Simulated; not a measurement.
# The phosphorus atom (quartet): the correlation ladder, def2-TZVP

Aim: climb from Hartree-Fock through coupled cluster and multireference methods for the phosphorus atom (quartet) at one geometry and basis, and see what each rung misses.

Computed with an electronic-structure code, Gaussian basis. Level: def2-TZVP, core rule «outside noble gas», up to 5 orbitals frozen.

Plan: UHF; CCSD(T) on ROHF; CCSD(T) on UHF; BCCD(T) on ROHF; CISD; CCSDT(Q) on ROHF; CCSDT(Q) on UHF; CISDTQ; CASSCF and MRCISD+Q, 5 electrons in 4 orbitals; CASSCF and MRCISD+Q(relaxed), 5 electrons in 4 orbitals; CASSCF and NEVPT4(SD), 5 electrons in 4 orbitals; CASSCF and NEVPT2, 5 electrons in 4 orbitals.

### 1 The atom

A free atom, in its lowest state of this spin that the program finds.

1 atom, charge 0, spin multiplicity 4.

In the tables R marks a restricted open-shell determinant and U an unrestricted one; 'valence' is the active space of 5 electrons in 4 orbitals; energies count from the table's Hartree-Fock row.

### 2 UHF

File in.yaml:

```yaml
crystal:
  periodic: [false, false, false]
  atoms:
    - {symbol: P, position_ang: [0.000000, 0.000000, 0.000000]}
basis:
  gaussian: {orbitals: def2-TZVP}
magnetization: {spin_polarized: true, initial_magnetization: 3}
hamiltonian: {xc: hf}
output: {orbitals: {seedname: orbitals}}
```

On the command line:

```bash
> dft run in.yaml --threads 1 --pin off --events-out ev --progress --plain --max-ram 2393MiB
```

Output:

```text
Functional definition: HF
  name "HF"
  cite "Fock, Z. Phys. 61, 126 (1930) doi:10.1007/BF01340294"
  parent pbe
  exchange = exact_x
  correlation = 0
340 factors; their error is unknown
mean field evaluation 1: about -9271.0582 eV, gradient 3.3e0 eV
mean field evaluation 2: about -9271.1307 eV, gradient 9.4e-1 eV
mean field evaluation 4: about -9271.1393 eV, gradient 1.8e-1 eV
mean field evaluation 8: about -9271.1876 eV, gradient 2.9e-5 eV
mean field -9271.18759500 eV, -340.7098598795 hartree, gradient 2.9e-5 eV, S^2 3.750121; 0 other end points of the search recorded, 0 dependent functions left out
reference -9271.18759500 eV, -340.7098598795 hartree; 9, 6 occupied and 28, 31 virtual orbitals, 340 factors
Total energy: -9271.18759500 eV, -340.7098598795 hartree
```

Run time: 0.18 s. Hardware: 1 thread of Intel Xeon Platinum 8259CL at 2.50GHz, shared host.

From the report: ⟨S²⟩ of the determinant 3.750 (pure quartet: 3.75).

### 3 CCSD(T) on ROHF

File in.yaml:

```yaml
crystal:
  periodic: [false, false, false]
  atoms:
    - {symbol: P, position_ang: [0.000000, 0.000000, 0.000000]}
basis:
  gaussian: {orbitals: def2-TZVP}
magnetization: {spin_polarized: false, initial_magnetization: 3}
correlation: {method: ccsd_t, electrons: outside_noble_gas}
```

Same command.

Output:

```text
Functional definition: HF
  name "HF"
  cite "Fock, Z. Phys. 61, 126 (1930) doi:10.1007/BF01340294"
  parent pbe
  exchange = exact_x
  correlation = 0
208 factors; integrals over basis functions are off by at most 2.2e-4 eV
mean field evaluation 1: about -9270.8523 eV, gradient 4.6e0 eV
mean field evaluation 2: about -9270.8523 eV, gradient 4.6e0 eV
mean field evaluation 4: about -9271.1741 eV, gradient 5.0e-1 eV
mean field evaluation 8: about -9271.1814 eV, gradient 3.6e-3 eV
mean field evaluation 16: about -9271.1791 eV, gradient 5.2e-1 eV
mean field -9271.18135641 eV, -340.7096306157 hartree, gradient 1.8e-6 eV, S^2 3.750000; 0 other end points of the search recorded, 0 dependent functions left out
5 core orbitals not correlated: weight in the atoms' cores, before any rotation towards them, 1.000 or more for the frozen orbitals, at most 0.000 for the correlated occupied ones
reference -9271.18135641 eV, -340.7096306157 hartree; 4, 1 occupied and 28, 31 virtual orbitals, 208 factors
second order -2.21405871 eV of doubles, -0.00157378 eV of singles
cycle   1  -2.60526671 eV  change   -3.9e-1 eV  update   4.4e-2
cycle   2  -2.71183146 eV  change   -1.1e-1 eV  update   1.3e-2
cycle   3  -2.71708997 eV  change   -5.3e-3 eV  update   2.3e-3
cycle   4  -2.71714707 eV  change   -5.7e-5 eV  update   4.0e-4
cycle   5  -2.71700403 eV  change    1.4e-4 eV  update   4.0e-5
cycle   6  -2.71703952 eV  change   -3.5e-5 eV  update   1.2e-5
cycle   7  -2.71703088 eV  change    8.6e-6 eV  update   3.0e-6
cycle   8  -2.71703135 eV  change   -4.7e-7 eV  update   3.8e-7
perturbative correction -0.10224956 eV, -0.0037576021 hartree
Total energy: -9274.00063733 eV, -340.8132372784 hartree
```

It took 0.57 s on 1 thread of Intel Xeon Platinum 8259CL at 2.50GHz, shared host.

From the report: correlation -2.8193 eV; T1 0.005; largest double amplitude 0.06.

### 4 CCSD(T) on UHF

File in.yaml:

```yaml
crystal:
  periodic: [false, false, false]
  atoms:
    - {symbol: P, position_ang: [0.000000, 0.000000, 0.000000]}
basis:
  gaussian: {orbitals: def2-TZVP}
magnetization: {spin_polarized: true, initial_magnetization: 3}
correlation: {method: ccsd_t, electrons: outside_noble_gas}
```

The command is unchanged.

Output:

```text
Functional definition: HF
  name "HF"
  cite "Fock, Z. Phys. 61, 126 (1930) doi:10.1007/BF01340294"
  parent pbe
  exchange = exact_x
  correlation = 0
208 factors; integrals over basis functions are off by at most 2.2e-4 eV
mean field evaluation 1: about -9271.0876 eV, gradient 3.3e0 eV
mean field evaluation 2: about -9271.1050 eV, gradient 3.3e0 eV
mean field evaluation 4: about -9271.1874 eV, gradient 1.7e-1 eV
mean field evaluation 8: about -9271.1877 eV, gradient 4.4e-7 eV
mean field evaluation 16: about -9271.1877 eV, gradient 2.6e-6 eV
mean field -9271.18766868 eV, -340.7098625871 hartree, gradient 2.6e-6 eV, S^2 3.750121; 0 other end points of the search recorded, 0 dependent functions left out
5 core orbitals not correlated: weight in the atoms' cores, before any rotation towards them, 1.000 or more for the frozen orbitals, at most 0.000 for the correlated occupied ones
reference -9271.18766868 eV, -340.7098625871 hartree; 4, 1 occupied and 28, 31 virtual orbitals, 208 factors
second order -2.21455481 eV of doubles, -0.00000000 eV of singles
cycle   1  -2.60333003 eV  change   -3.9e-1 eV  update   4.4e-2
cycle   2  -2.70949382 eV  change   -1.1e-1 eV  update   1.3e-2
cycle   3  -2.71487840 eV  change   -5.4e-3 eV  update   2.4e-3
cycle   4  -2.71492343 eV  change   -4.5e-5 eV  update   4.0e-4
cycle   5  -2.71477908 eV  change    1.4e-4 eV  update   4.3e-5
cycle   6  -2.71481782 eV  change   -3.9e-5 eV  update   1.3e-5
cycle   7  -2.71480779 eV  change    1.0e-5 eV  update   3.0e-6
cycle   8  -2.71480848 eV  change   -6.9e-7 eV  update   3.5e-7
perturbative correction -0.10227823 eV, -0.0037586556 hartree
Total energy: -9274.00475539 eV, -340.8133886144 hartree
```

Wall time 0.69 s (1 thread of Intel Xeon Platinum 8259CL at 2.50GHz, shared host).

From the report: ⟨S²⟩ of the determinant 3.750 (pure quartet: 3.75); correlation -2.8171 eV; T1 0.004; largest double amplitude 0.06.

### 5 BCCD(T) on ROHF

File in.yaml:

```yaml
crystal:
  periodic: [false, false, false]
  atoms:
    - {symbol: P, position_ang: [0.000000, 0.000000, 0.000000]}
basis:
  gaussian: {orbitals: def2-TZVP}
magnetization: {spin_polarized: false, initial_magnetization: 3}
correlation: {method: bccd_t, electrons: outside_noble_gas}
```

Launched as before.

Output:

```text
Functional definition: HF
  name "HF"
  cite "Fock, Z. Phys. 61, 126 (1930) doi:10.1007/BF01340294"
  parent pbe
  exchange = exact_x
  correlation = 0
208 factors; integrals over basis functions are off by at most 2.2e-4 eV
mean field evaluation 1: about -9270.8523 eV, gradient 4.6e0 eV
mean field evaluation 2: about -9270.8523 eV, gradient 4.6e0 eV
mean field evaluation 4: about -9271.1741 eV, gradient 5.0e-1 eV
mean field evaluation 8: about -9271.1814 eV, gradient 3.6e-3 eV
mean field evaluation 16: about -9271.1791 eV, gradient 5.2e-1 eV
mean field -9271.18135641 eV, -340.7096306157 hartree, gradient 1.8e-6 eV, S^2 3.750000; 0 other end points of the search recorded, 0 dependent functions left out
5 core orbitals not correlated: weight in the atoms' cores, before any rotation towards them, 1.000 or more for the frozen orbitals, at most 0.000 for the correlated occupied ones
reference -9271.18135641 eV, -340.7096306157 hartree; 4, 1 occupied and 28, 31 virtual orbitals, 208 factors
second order -2.21405871 eV of doubles, -0.00157378 eV of singles
cycle   1  -2.60586673 eV  change   -3.9e-1 eV  update   4.4e-2
cycle   2  -2.71156787 eV  change   -1.1e-1 eV  update   1.3e-2
cycle   3  -2.71694258 eV  change   -5.4e-3 eV  update   2.3e-3
cycle   4  -2.71700903 eV  change   -6.6e-5 eV  update   4.0e-4
cycle   5  -2.71689680 eV  change    1.1e-4 eV  update   4.6e-5
cycle   6  -2.71690264 eV  change   -5.8e-6 eV  update   1.4e-5
cycle   7  -2.71690777 eV  change   -5.1e-6 eV  update   4.2e-6
perturbative correction -0.10237683 eV, -0.0037622790 hartree
Total energy: -9274.00064101 eV, -340.8132374137 hartree
```

It took 0.72 s on 1 thread of Intel Xeon Platinum 8259CL at 2.50GHz, shared host.

From the report: correlation -2.8193 eV; largest double amplitude 0.06.

### 6 CISD

Edit in.yaml of step 5 so:

```diff
@@ -7,2 +7,2 @@
 magnetization: {spin_polarized: false, initial_magnetization: 3}
-correlation: {method: bccd_t, electrons: outside_noble_gas}
+correlation: {active_space: {ras: {orbitals: [1, 3, 28], electrons: 5, max_holes: 2, max_particles: 2}, fixed_orbitals: true}}
```

The command is unchanged.

Output:

```text
Functional definition: HF
  name "HF"
  cite "Fock, Z. Phys. 61, 126 (1930) doi:10.1007/BF01340294"
  parent pbe
  exchange = exact_x
  correlation = 0
208 factors; integrals over basis functions are off by at most 2.2e-4 eV
mean field evaluation 1: about -9270.8523 eV, gradient 4.6e0 eV
mean field evaluation 2: about -9270.8523 eV, gradient 4.6e0 eV
mean field evaluation 4: about -9271.1741 eV, gradient 5.0e-1 eV
mean field evaluation 8: about -9271.1814 eV, gradient 3.6e-3 eV
mean field -9271.18135641 eV, -340.7096306157 hartree, gradient 1.8e-6 eV, S^2 3.750000; 0 other end points of the search recorded, 0 dependent functions left out
reference -9271.18135641 eV, -340.7096306157 hartree; 9, 6 occupied and 28, 31 virtual orbitals, 208 factors
state -9273.91714195 eV, -340.8101688799 hartree
Total energy: -9273.91714195 eV, -340.8101688799 hartree
```

It took 1.2 s on 1 thread of Intel Xeon Platinum 8259CL at 2.50GHz, shared host.

From the report: 1,643 determinants.

### 7 CCSDT(Q) on ROHF

File in.yaml:

```yaml
crystal:
  periodic: [false, false, false]
  atoms:
    - {symbol: P, position_ang: [0.000000, 0.000000, 0.000000]}
basis:
  gaussian: {orbitals: def2-TZVP}
magnetization: {spin_polarized: false, initial_magnetization: 3}
correlation: {method: ccsdt_q, electrons: outside_noble_gas}
```

Same command.

Output:

```text
Functional definition: HF
  name "HF"
  cite "Fock, Z. Phys. 61, 126 (1930) doi:10.1007/BF01340294"
  parent pbe
  exchange = exact_x
  correlation = 0
333 factors; integrals over basis functions are off by at most 3.9e-8 eV
mean field evaluation 1: about -9270.8523 eV, gradient 4.6e0 eV
mean field evaluation 2: about -9270.8523 eV, gradient 4.6e0 eV
mean field evaluation 4: about -9271.1733 eV, gradient 4.8e-1 eV
mean field evaluation 8: about -9271.1813 eV, gradient 3.6e-5 eV
mean field evaluation 16: about -9271.1648 eV, gradient 4.6e-1 eV
mean field -9271.18135736 eV, -340.7096306505 hartree, gradient 2.5e-6 eV, S^2 3.750000; 0 other end points of the search recorded, 0 dependent functions left out
5 core orbitals not correlated: weight in the atoms' cores, before any rotation towards them, 1.000 or more for the frozen orbitals, at most 0.000 for the correlated occupied ones
reference -9271.18135736 eV, -340.7096306505 hartree; 4, 1 occupied and 28, 31 virtual orbitals, 333 factors
second order -2.21404968 eV of doubles, -0.00157380 eV of singles
cycle   1  -2.60525329 eV  change   -3.9e-1 eV  update   5.2e-2
cycle   2  -2.84732945 eV  change   -2.4e-1 eV  update   2.0e-2
cycle   3  -2.83772055 eV  change    9.6e-3 eV  update   2.4e-3
cycle   4  -2.84217659 eV  change   -4.5e-3 eV  update   1.0e-3
cycle   5  -2.84095933 eV  change    1.2e-3 eV  update   1.7e-4
cycle   6  -2.84103631 eV  change   -7.7e-5 eV  update   2.7e-5
cycle   7  -2.84101140 eV  change    2.5e-5 eV  update   8.1e-6
cycle   8  -2.84101349 eV  change   -2.1e-6 eV  update   1.9e-6
cycle   9  -2.84101535 eV  change   -1.9e-6 eV  update   4.0e-7
cycle  10  -2.84101532 eV  change    2.8e-8 eV  update   7.2e-8
perturbative correction -0.00321408 eV, -0.0001181154 hartree
Total energy: -9274.02558676 eV, -340.8141541531 hartree
```

Wall time 3.4 s (1 thread of Intel Xeon Platinum 8259CL at 2.50GHz, shared host).

From the report: correlation -2.8442 eV; T1 0.005; largest double amplitude 0.06.

### 8 CCSDT(Q) on UHF

File in.yaml:

```yaml
crystal:
  periodic: [false, false, false]
  atoms:
    - {symbol: P, position_ang: [0.000000, 0.000000, 0.000000]}
basis:
  gaussian: {orbitals: def2-TZVP}
magnetization: {spin_polarized: true, initial_magnetization: 3}
correlation: {method: ccsdt_q, electrons: outside_noble_gas}
```

The command is unchanged.

Output:

```text
Functional definition: HF
  name "HF"
  cite "Fock, Z. Phys. 61, 126 (1930) doi:10.1007/BF01340294"
  parent pbe
  exchange = exact_x
  correlation = 0
333 factors; integrals over basis functions are off by at most 3.9e-8 eV
mean field evaluation 1: about -9271.0905 eV, gradient 3.3e0 eV
mean field evaluation 2: about -9271.1045 eV, gradient 3.3e0 eV
mean field evaluation 4: about -9271.1872 eV, gradient 1.8e-1 eV
mean field evaluation 8: about -9271.1877 eV, gradient 2.4e-7 eV
mean field evaluation 16: about -9271.1877 eV, gradient 1.7e-6 eV
mean field -9271.18766968 eV, -340.7098626240 hartree, gradient 1.7e-6 eV, S^2 3.750121; 0 other end points of the search recorded, 0 dependent functions left out
5 core orbitals not correlated: weight in the atoms' cores, before any rotation towards them, 1.000 or more for the frozen orbitals, at most 0.000 for the correlated occupied ones
reference -9271.18766968 eV, -340.7098626240 hartree; 4, 1 occupied and 28, 31 virtual orbitals, 333 factors
second order -2.21454578 eV of doubles, -0.00000000 eV of singles
cycle   1  -2.60331658 eV  change   -3.9e-1 eV  update   5.2e-2
cycle   2  -2.84534567 eV  change   -2.4e-1 eV  update   2.0e-2
cycle   3  -2.83545464 eV  change    9.9e-3 eV  update   2.4e-3
cycle   4  -2.83996206 eV  change   -4.5e-3 eV  update   1.0e-3
cycle   5  -2.83871289 eV  change    1.2e-3 eV  update   1.8e-4
cycle   6  -2.83879973 eV  change   -8.7e-5 eV  update   2.9e-5
cycle   7  -2.83877202 eV  change    2.8e-5 eV  update   8.5e-6
cycle   8  -2.83877484 eV  change   -2.8e-6 eV  update   2.0e-6
cycle   9  -2.83877650 eV  change   -1.7e-6 eV  update   4.0e-7
cycle  10  -2.83877652 eV  change   -1.3e-8 eV  update   6.9e-8
perturbative correction -0.00321710 eV, -0.0001182261 hartree
Total energy: -9274.02966329 eV, -340.8143039629 hartree
```

It took 2.7 s on 1 thread of Intel Xeon Platinum 8259CL at 2.50GHz, shared host.

From the report: ⟨S²⟩ of the determinant 3.750 (pure quartet: 3.75); correlation -2.8420 eV; T1 0.004; largest double amplitude 0.07.

(Part 1 of 2 ends here.)
